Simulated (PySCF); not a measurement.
Computed and published core binding energies of `FCF`

The experiment to reproduce (core binding energies): C 1s of C2 296.35 eV [1]; C 1s of C2 296.35 eV [2]; F 1s of F1/F3 693.65 eV [3]. Sources and the comparison follow the method.

CH2F2.
Cartesian coordinates in Å at the PBE0-D3(BJ)/def2-SVP level; atoms count from 1:
```xyz
5
CH2F2 angstrom
F     -0.4838    1.0833    0.4795
C     -0.0204   -0.0715   -0.0288
F      1.3180   -0.0043   -0.1312
H     -0.4510   -0.2201   -1.0350
H     -0.2879   -0.8979    0.6536
```

Computed with delta-SCF UKS SCAN, pcX-2 on the ionised atom, pcseg-1 elsewhere, spin-free X2C (PySCF 2.14.0). These are vertical core ionisation energies against the vacuum level, from separate self-consistent calculations with and without the core hole.

| atom | environment | level | this calculation (eV) | reference (eV) | difference (eV) | source |
| --- | --- | --- | --- | --- | --- | --- |
| C2 | CF2 carbon | C 1s | 296.27 | 296.35 | -0.08 | [1] |
| C2 | CF2 carbon | C 1s | 296.27 | 296.35 | -0.08 | [2] |
| F1/F3 | fluorine of a CF2 group | F 1s | 693.72 | 693.65 | +0.07 | [3] |

[1] measured, gas; Thomas, Saethre, Boerve, Bozek, Huttula, Kukk, J. Phys. Chem. A 2004, 108, 4983 (carbon 1s photoelectron spectroscopy of halomethanes) Note: vertical.
[2] measured, gas; Wang, Chong, Molecules 2025, 30, 2887 (The role of exchange energy in modeling core-electron binding energies of strongly polar bonds) Note: vertical.
[3] measured, gas; Chong, Molecules 2021, 26, 1947 (electron spectra of vapor-phase indole and four azaindoles)

How well does this level of theory reproduce the measurements here?

Over the 2 different measured values (2 distinct lines) the mean signed difference is 0.00 eV, the mean unsigned one 0.08 eV and the largest 0.08 eV. The calculation is vertical and has no vibrational structure, and measured positions depend on the energy calibration.

The first atom of each set that the bonding makes equivalent was ionised and stands for the set. Geometry: PBE0-D3(BJ)/def2-SVP; no solvent, vibrations or thermal averaging.

Time: 2.9 s wall; peak memory 0.30 GiB. Hardware: one thread of an Arm Neoverse V1, shared host with 32 logical CPUs at a one-minute load of 7.4.
